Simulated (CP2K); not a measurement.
# HF/3-21G run of C4H4O (furan), part 2 of 2

CP2K 2026.2. The steps go on from the part before.

## (3) The distorted shape

qs.inp

```
&GLOBAL
  PROJECT_NAME qs
  RUN_TYPE ENERGY
  PRINT_LEVEL MEDIUM
&END

&FORCE_EVAL
  METHOD QUICKSTEP
  &DFT
    BASIS_SET_FILE_NAME ./3_21g.basis
    POTENTIAL_FILE_NAME POTENTIAL
    &QS
      METHOD GAPW
      EPS_DEFAULT 1.0E-10
    &END
    &MGRID
      CUTOFF 280
      REL_CUTOFF 50
      NGRIDS 4
    &END
    &POISSON
      PERIODIC NONE
      POISSON_SOLVER MULTIPOLE
    &END
    &SCF
      SCF_GUESS ATOMIC
      EPS_SCF 1.0E-07
      MAX_SCF 80
      ADDED_MOS 3
      &DIAGONALIZATION
        ALGORITHM STANDARD
      &END
      &MIXING
        METHOD DIRECT_P_MIXING
        ALPHA 0.4
      &END
    &END
    &XC
      &XC_FUNCTIONAL NONE
      &END
      &HF
        FRACTION 1
        &SCREENING
          EPS_SCHWARZ 1.0E-10
        &END
        &MEMORY
          MAX_MEMORY 1050
        &END
      &END
    &END
    &PRINT
      &MOMENTS
        PERIODIC F
        REFERENCE COM
        MAX_MOMENT 1
      &END
      &MO ON
        ENERGIES T
        OCCUPATION_NUMBERS T
        NDIGITS 6
        &EACH
          QS_SCF 0
        &END
        ADD_LAST NUMERIC
      &END
      &LOWDIN ON
      &END
      &HIRSHFELD OFF
      &END
    &END
  &END
  &SUBSYS
    &CELL
      ABC 10.6 11.3 9.7
      PERIODIC NONE
    &END
    &COORD
      UNIT bohr
      C      1.2165528     1.3075639    -0.6835461
      C      2.2303908    -1.0096183    -1.6200943
      C      0.6844059    -2.8539910    -0.7564895
      O     -1.2062651    -1.8573494     0.6400181
      C     -0.8591224     0.6720490     0.6674191
      H      1.9393730     3.1891642    -0.9800441
      H      3.8871137    -1.2618967    -2.7788744
      H      0.6728786    -4.8793995    -0.9607689
      H     -2.9150915     2.2903481     2.2417821
    &END
    &TOPOLOGY
      &CENTER_COORDINATES
      &END
    &END
    &KIND C
      BASIS_SET 3-21G
      POTENTIAL ALL
      LEBEDEV_GRID 194
      RADIAL_GRID 100
    &END
    &KIND O
      BASIS_SET 3-21G
      POTENTIAL ALL
      LEBEDEV_GRID 194
      RADIAL_GRID 100
    &END
    &KIND H
      BASIS_SET 3-21G
      POTENTIAL ALL
      LEBEDEV_GRID 194
      RADIAL_GRID 100
    &END
  &END
&END
```

On the command line:

```
$ OMP_NUM_THREADS=1 cp2k.psmp -i qs.inp > qs.out 2>&1
```

The program printed:

```text
CP2K| version string:                                       CP2K version 2026.2
 CP2K| Input file name                                                    qs.inp

 GLOBAL| Basis set file name                                       ./3_21g.basis
 GLOBAL| Potential file name                                           POTENTIAL
 GLOBAL| Coordinate file name                                      __STD_INPUT__
 GLOBAL| Method name                                                        CP2K
 GLOBAL| Project name                                                         qs
 GLOBAL| Run type                                                         ENERGY
 GLOBAL| FFT library                                                       FFTW3
 GLOBAL| Diagonalization library                                       ScaLAPACK
 GLOBAL| Global print level                                               MEDIUM
 GLOBAL| Total number of message passing processes                             1
 GLOBAL| Number of threads for this process                                    1
 GLOBAL| CPU model name                                                  UNKNOWN

 CELL| Volume [angstrom^3]:                                          1161.866000
 CELL| Vector a [angstrom]:      10.600     0.000     0.000   |a| =    10.600000
 CELL| Vector b [angstrom]:       0.000    11.300     0.000   |b| =    11.300000
 CELL| Vector c [angstrom]:       0.000     0.000     9.700   |c| =     9.700000
 CELL| Angle (b,c), alpha [degree]:                                    90.000000
 CELL| Angle (a,c), beta  [degree]:                                    90.000000
 CELL| Angle (a,b), gamma [degree]:                                    90.000000
 CELL| Numerically orthorhombic:                                             YES
 CELL| Periodicity                                                          NONE

 GENERATE|  Preliminary Number of Bonds generated:                             0
 GENERATE|  Achieved consistency in connectivity generation.

 PW_GRID| Information for grid number                                          1
 PW_GRID| Cutoff [a.u.]                                                     24.9
 PW_GRID| spherical cutoff:                                                   NO
 PW_GRID|   Bounds   1              0      49                Points:          50
 PW_GRID|   Bounds   2              0      49                Points:          50
 PW_GRID|   Bounds   3              0      49                Points:          50
 PW_GRID| Volume element (a.u.^3)  0.6273E-01     Volume (a.u.^3)      7840.6605
 PW_GRID| Grid span                                                    HALFSPACE

 DFT| Spin restricted Kohn-Sham (RKS) calculation                            RKS
 DFT| Multiplicity                                                             1
 DFT| Number of spin states                                                    1
 DFT| Charge                                                                   0
 DFT| Self-interaction correction (SIC)                                       NO
 DFT| Cutoffs: density                                              1.000000E-10
 DFT|          gradient                                             1.000000E-10
 DFT|          tau                                                  1.000000E-10
 DFT|          cutoff_smoothing_range                               0.000000E+00
 DFT| XC density smoothing                                                  NONE
 DFT| XC derivatives                                                          PW

 FUNCTIONAL| NO EXCHANGE-CORRELATION FUNCTIONAL USED.

[... 203 lines left out ...]
  Step     Update method      Time    Convergence         Total energy    Change
[... 1 line left out ...]
  Decoupling Energy:                                               0.0000030689
[... 2 lines left out ...]
  Decoupling Energy:                                               0.0000058971
[... 1 line left out ...]
  Decoupling Energy:                                               0.0000103206
[... 1 line left out ...]
  Decoupling Energy:                                               0.0000174650
[... 1 line left out ...]
  Decoupling Energy:                                               0.0000243025
[... 1 line left out ...]
  Decoupling Energy:                                               0.0000296915
[... 1 line left out ...]
  Decoupling Energy:                                               0.0000336540
[... 1 line left out ...]
  Decoupling Energy:                                               0.0000445775
[... 1 line left out ...]
  Decoupling Energy:                                               0.0000443816
[... 1 line left out ...]
  Decoupling Energy:                                               0.0000449064
    10 DIIS/Diag.  0.68E-03    0.3     0.00115894      -227.2542665096 -1.93E-07
  Decoupling Energy:                                               0.0000446416
    11 DIIS/Diag.  0.11E-03    0.3     0.00007257      -227.2542675324 -1.02E-06
  Decoupling Energy:                                               0.0000446008
    12 DIIS/Diag.  0.43E-04    0.3     0.00002954      -227.2542675591 -2.67E-08
  Decoupling Energy:                                               0.0000446082
    13 DIIS/Diag.  0.26E-04    0.3     0.00001320      -227.2542675664 -7.29E-09
  Decoupling Energy:                                               0.0000445908
    14 DIIS/Diag.  0.88E-05    0.3     0.00000525      -227.2542675676 -1.28E-09
  Decoupling Energy:                                               0.0000445924
    15 DIIS/Diag.  0.44E-05    0.3     0.00000134      -227.2542675678 -1.32E-10
  Decoupling Energy:                                               0.0000445905
    16 DIIS/Diag.  0.27E-05    0.3     0.00000094      -227.2542675678 -1.18E-11
  Decoupling Energy:                                               0.0000445905
    17 DIIS/Diag.  0.43E-06    0.3     0.00000021      -227.2542675678 -3.84E-12
  Decoupling Energy:                                               0.0000445906
    18 DIIS/Diag.  0.20E-06    0.3     0.00000009      -227.2542675678 -5.12E-13

  *** SCF run converged in    18 steps ***

  Electronic density on regular grids:        -26.0342033758        9.9657966242
  Core density on regular grids:                3.9999999998      -32.0000000002
  Hard and soft densities (Lebedev):          -44.5233524517      -34.5575548292
  Total Rho_soft + Rho1_hard - Rho1_soft      -36.0000009983
  Total charge density (r-space):             -32.0000009985
  Total Rho_soft + Rho0_soft (g-space):        -0.0000010748

  Overlap energy of the core charge distribution:               0.00001045011258
  Self energy of the core charge distribution:               -195.00300253955095
  Core Hamiltonian energy:                                    -33.23621587892844
  Hartree energy:                                              70.72297849307037
  Exchange-correlation energy:                                  0.00000000000000
  Hartree-Fock Exchange energy:                               -30.10915321231152

  GAPW| Exc from hard and soft atomic rho1:                     0.00000000000000
  GAPW| local Eh = 1 center integrals:                        -39.62888488018007

  Total energy:                                              -227.25426756778805

 MO| EIGENVALUES AND OCCUPATION NUMBERS
 MO|
 MO|  Index      Eigenvalue [a.u.]        Eigenvalue [eV]             Occupation
 MO|      1             -20.541863            -558.972527               2.000000
 MO|      2             -11.281642            -306.989080               2.000000
 MO|      3             -11.240668            -305.874127               2.000000
[... 17 lines of this table left out ...]
 MO|     21               0.247257               6.728205               0.000000
 MO| Sum:                                                              36.000000
 MO| E(Fermi):           -0.329336 a.u.         -8.961696 eV
 MO| Band gap:            0.473113 a.u.         12.874057 eV

 !-----------------------------------------------------------------------------!
                     Mulliken Population Analysis

 #  Atom  Element  Kind  Atomic population                           Net charge
       1     C        1          6.359670                             -0.359670
       2     C        1          6.337946                             -0.337946
       3     C        1          5.852844                              0.147156
[... 5 lines of this table left out ...]
       9     H        3          0.848349                              0.151651
 # Total charge                             36.000000                  0.000000

 !-----------------------------------------------------------------------------!

 LOWDIN POPULATION ANALYSIS

 #  Atom  Element  Kind  Atomic population                           Net charge
       1     C        1          6.196253                             -0.196253
       2     C        1          6.175372                             -0.175372
       3     C        1          5.961488                              0.038512
[... 5 lines of this table left out ...]
       9     H        3          0.897200                              0.102800
 # Total charge                             36.000000                  0.000000

 ELECTRIC/MAGNETIC MOMENTS
  Reference Point [Bohr]              9.87643882     10.74333450      9.12529150
  Charges
    Electronic=    -36.00000000    Core=    36.00000000    Total=     0.00000000
  Dipoles are based on the traditional operator.
  Dipole moment [Debye]
    X=  0.8183931E+00 Y=  0.3995770E+00 Z= -0.5178049E+00  Total=      1.0476406

 ENERGY| Total FORCE_EVAL ( QS ) energy [hartree]           -227.254267567788048

 MEMORY| Estimated peak process memory [MiB]                                 575

 -------------------------------------------------------------------------------
 ----                             MULTIGRID INFO                            ----
 -------------------------------------------------------------------------------
 count for grid        1:           1664          cutoff [a.u.]          140.00
 count for grid        2:            362          cutoff [a.u.]           46.67
 count for grid        3:            136          cutoff [a.u.]           15.56
 count for grid        4:             12          cutoff [a.u.]            5.19
 total gridlevel count  :           2174

 -------------------------------------------------------------------------------
 -                                                                             -
 -                                T I M I N G                                  -
 -                                                                             -
 -------------------------------------------------------------------------------
 SUBROUTINE                       CALLS  ASD         SELF TIME        TOTAL TIME
                                MAXIMUM       AVERAGE  MAXIMUM  AVERAGE  MAXIMUM
 CP2K                                 1  1.0    0.013    0.013    5.963    5.963
 qs_energies                          1  2.0    0.000    0.000    5.636    5.636
 scf_env_do_scf                       1  3.0    0.000    0.000    5.417    5.417
 scf_env_do_scf_inner_loop           18  4.0    0.001    0.001    5.417    5.417
 qs_ks_update_qs_env                 18  5.0    0.000    0.000    3.782    3.782
 rebuild_ks_matrix                   18  6.0    0.000    0.000    3.781    3.781
 qs_ks_build_kohn_sham_matrix        18  7.0    0.002    0.002    3.781    3.781
 fft_wrap_pw1pw2                    204  9.3    0.003    0.003    3.598    3.598
 fft_wrap_pw1pw2_140                 93 10.1    0.039    0.039    3.326    3.326
 fft3d_s                            205 11.3    2.080    2.080    2.090    2.090
 qs_rho_update_rho_low               19  5.0    0.000    0.000    1.730    1.730
 calculate_rho_elec                  19  6.0    0.077    0.077    1.723    1.723
 density_rs2pw                       19  7.0    0.001    0.001    1.540    1.540
 pw_gather_s                        113 10.8    1.159    1.159    1.159    1.159
 sum_up_and_integrate                18  8.0    0.000    0.000    1.046    1.046
 -------------------------------------------------------------------------------

 -------------------------------------------------------------------------------
```

It took 6.3 s on 1 thread of Arm Neoverse V1, shared host; peak memory 0.56 GiB.

## (4) Results

What follows sums up all 2 parts.

At HF/3-21G:

| quantity | value |
| --- | --- |
| first shape: total energy | -227.34946 Eh |
| first shape: dipole moment | 0.97 D |
| first shape: HOMO energy | -8.87 eV |
| first shape: LUMO energy | 4.70 eV |
| first shape: HOMO–LUMO gap | 13.57 eV |
| distorted shape: total energy | -227.25427 Eh |
| distorted shape: dipole moment | 1.05 D |
| distorted shape: HOMO energy | -8.96 eV |
| distorted shape: LUMO energy | 3.91 eV |
| distorted shape: HOMO–LUMO gap | 12.87 eV |
| energy change with the C5–H9 bond stretched from 1.077 to 1.616 Å | 2.590 eV |

**Reading.** With the C5–H9 bond stretched from 1.077 to 1.616 Å the energy rises by 2.59 eV (60 kcal/mol). The first shape isn't relaxed at this level, so the change isn't measured from a minimum. The measured dipole moment is 0.66 D (NIST CCCBDB); the computed value is 0.31 D (48 %) too high.
